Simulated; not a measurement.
# C3H8O2: single points with varied inputs, part 2 of 2

Gaussian basis; the settings change from run to run.

## (9) SVWN5/STO-3G

Options: atoms shaken by 0.08 Å, high accuracy.

File in.yaml:

```yaml
crystal:
  periodic: [false, false, false]
  atoms:
    - {symbol: C, position_ang: [-1.547368, 0.474468, 0.557509]}
    - {symbol: C, position_ang: [-0.206186, 0.474407, -0.290594]}
    - {symbol: O, position_ang: [0.792879, 1.331746, 0.706616]}
    - {symbol: C, position_ang: [0.401560, -0.861220, -0.357232]}
    - {symbol: O, position_ang: [1.570844, -0.779464, -1.033565]}
    - {symbol: H, position_ang: [-1.845049, 1.585267, 0.964098]}
    - {symbol: H, position_ang: [-1.426064, 0.239205, 1.657910]}
    - {symbol: H, position_ang: [-2.086842, -0.039308, 0.086718]}
    - {symbol: H, position_ang: [-0.291027, 1.028543, -1.031280]}
    - {symbol: H, position_ang: [1.783803, 1.137953, 0.237224]}
    - {symbol: H, position_ang: [0.401528, -1.391105, 0.606437]}
    - {symbol: H, position_ang: [-0.338718, -1.396876, -0.861011]}
    - {symbol: H, position_ang: [2.195469, -1.636480, -1.010835]}
basis:
  gaussian: {orbitals: STO-3G}
hamiltonian: {xc: {name: SVWN5}}
accuracy: high
output: {forces: true}
```

The run is started by

```sh
$ dft run in.yaml --threads 4 --pin off --events-out ev --progress --plain --max-ram 10444MiB
```

Standard output (excerpt; [...] marks lines left out):

```text
Functional definition: SVWN5
  name "SVWN5"
  cite "Dirac, Proc. Camb. Phil. Soc. 26, 376 (1930) doi:10.1017/S0305004100016108"
  cite "Slater, Phys. Rev. 81, 385 (1951) doi:10.1103/PhysRev.81.385"
  cite "Vosko, Wilk & Nusair, Can. J. Phys. 58, 1200 (1980) doi:10.1139/p80-159"
[...]
716 factors; integrals over basis functions are off by at most 5.3e-9 eV
[...]
mean field -7173.43238642 eV, -263.6187778736 hartree, gradient 8.9e-8 eV, S^2 0.000000; 0 other end points of the search recorded, 0 dependent functions left out
[...]
reference -7173.43238899 eV, -263.6187779684 hartree; 21, 21 occupied and 12, 12 virtual orbitals, 716 factors
Total energy: -7173.43238899 eV, -263.6187779684 hartree
Atom 0 at    -1.547368     0.474468     0.557509 Å, force    11.170637    12.661733    10.979088 eV/Å
[...]
Atom 3 at     0.401560    -0.861220    -0.357232 Å, force    -1.121668    -2.216232     1.257143 eV/Å
Atom 4 at     1.570844    -0.779464    -1.033565 Å, force     5.475188     0.812005    -2.530888 eV/Å
Atom 5 at    -1.845049     1.585267     0.964098 Å, force     0.110400    -2.432618    -3.180552 eV/Å
Atom 6 at    -1.426064     0.239205     1.657910 Å, force     0.649648    -1.857478    -1.472847 eV/Å
Atom 7 at    -2.086842    -0.039308     0.086718 Å, force   -11.309238    -8.921745    -7.932964 eV/Å
Atom 8 at    -0.291027     1.028543    -1.031280 Å, force    -1.023427     5.948460    -9.830752 eV/Å
Atom 9 at     1.783803     1.137953     0.237224 Å, force    -2.582230    -0.016688     0.584139 eV/Å
Atom 10 at     0.401528    -1.391105     0.606437 Å, force     0.321688     0.397659     1.172532 eV/Å
Atom 11 at    -0.338718    -1.396876    -0.861011 Å, force    -2.449001    -2.478348    -2.128556 eV/Å
Atom 12 at     2.195469    -1.636480    -1.010835 Å, force    -1.978969     0.802696     0.661318 eV/Å
Dipole moment:     0.046330    -0.406020    -0.059904 e Å
```

Wall time 1.1 s (4 threads of Arm Neoverse V2, shared host).

Largest force 20.141 eV/Å, dipole 1.98 D.

## (10) SPW92/def2-TZVPD

Options: atoms shaken by 0.03 Å.

File in.yaml:

```yaml
crystal:
  periodic: [false, false, false]
  atoms:
    - {symbol: C, position_ang: [-1.407273, 0.484901, 0.652501]}
    - {symbol: C, position_ang: [-0.136502, 0.506289, -0.122896]}
    - {symbol: O, position_ang: [0.786254, 1.305545, 0.644637]}
    - {symbol: C, position_ang: [0.476926, -0.829758, -0.345797]}
    - {symbol: O, position_ang: [1.708444, -0.715733, -0.976788]}
    - {symbol: H, position_ang: [-1.767767, 1.478245, 0.724851]}
    - {symbol: H, position_ang: [-1.325389, 0.049829, 1.592546]}
    - {symbol: H, position_ang: [-2.140008, -0.097393, 0.056460]}
    - {symbol: H, position_ang: [-0.278198, 0.985287, -1.123390]}
    - {symbol: H, position_ang: [1.656165, 1.187156, 0.195255]}
    - {symbol: H, position_ang: [0.607635, -1.288429, 0.654214]}
    - {symbol: H, position_ang: [-0.248662, -1.466874, -0.931209]}
    - {symbol: H, position_ang: [2.193961, -1.494687, -0.908764]}
basis:
  gaussian: {orbitals: def2-TZVPD}
hamiltonian: {xc: {name: SPW92}}
```

The command is unchanged.

Standard output:

```text
Functional definition: SPW92
  name "SPW92"
  cite "Dirac, Proc. Camb. Phil. Soc. 26, 376 (1930) doi:10.1017/S0305004100016108"
  cite "Slater, Phys. Rev. 81, 385 (1951) doi:10.1103/PhysRev.81.385"
  cite "Perdew & Wang, Phys. Rev. B 45, 13244 (1992) doi:10.1103/PhysRevB.45.13244"
  exchange = slater_x
  correlation = pw_c
1298 factors; their error is unknown
mean field evaluation 1: about -7261.4611 eV, gradient 9.2e1 eV
mean field evaluation 2: about -7206.8762 eV, gradient 1.8e2 eV
mean field evaluation 4: about -7278.0178 eV, gradient 1.8e1 eV
mean field evaluation 8: about -7278.5563 eV, gradient 2.0e-1 eV
mean field evaluation 16: about -7278.5065 eV, gradient 3.0e-4 eV
mean field -7278.50645370 eV, -267.4801786244 hartree, gradient 6.4e-5 eV, S^2 0.000000; 0 other end points of the search recorded, 0 dependent functions left out
reference -7278.50650804 eV, -267.4801806215 hartree; 21, 21 occupied and 242, 242 virtual orbitals, 1298 factors
Total energy: -7278.50650804 eV, -267.4801806215 hartree
```

It took 1.4 s on 4 threads of Arm Neoverse V2, shared host; peak memory 0.32 GiB.

## (11) All runs side by side

| level | charge | multiplicity | geometry | functions | energy (eV) | time |
| --- | --- | --- | --- | --- | --- | --- |
| PBE0-DH/aug-pcseg-2 | 0 | 1 | relaxed | 414 | -7330.315 | 53 s |
| CAM-B3LYP/def2-TZVPP | -1 | 2 | relaxed | 267 | -7333.348 | 17 s |
| RPBE/cc-pVTZ | 0 | 1 | relaxed | 262 | -7338.004 | 1.9 s |
| LC-wPBE/def2-SVPD | 0 | 1 | shaken | 170 | -7315.611 | 1.7 s |
| wB97/def2-mTZVP | 0 | 1 | relaxed | 129 | -7336.640 | 2.5 s |
| r2SCAN0/cc-pVDZ | 0 | 1 | relaxed | 110 | -7330.994 | 7 s |
| HF/aug-pcseg-2 | 0 | 1 | relaxed | 414 | -7294.824 | 8.5 s |
| SVWN5/STO-3G | 0 | 1 | shaken | 33 | -7173.432 | 1.1 s |
| SPW92/def2-TZVPD | 0 | 1 | shaken | 263 | -7278.507 | 1.4 s |

## (12) Results

This closing draws on all 2 parts.

```
                                         quantity                      value
                                             runs                          9
                                         quickest        SVWN5/STO-3G, 1.1 s
                                          slowest  PBE0-DH/aug-pcseg-2, 53 s
spread of total energies, same state and geometry                    43.2 eV
                  dipole, same state and geometry             2.36 to 2.61 D
```

What this shows: PBE0-DH/aug-pcseg-2 took 50 times as long as SVWN5/STO-3G. The jobs differ in tasks and options as well as level. At the PBE0-D4/def2-TZVP geometry and in the same state, runs without warnings or point charges leave forces up to 1.39 eV/Å (HF/aug-pcseg-2), against 30.9 eV/Å where the atoms were moved. At that geometry and state the dipole changes by 11 % between the lowest and highest value.
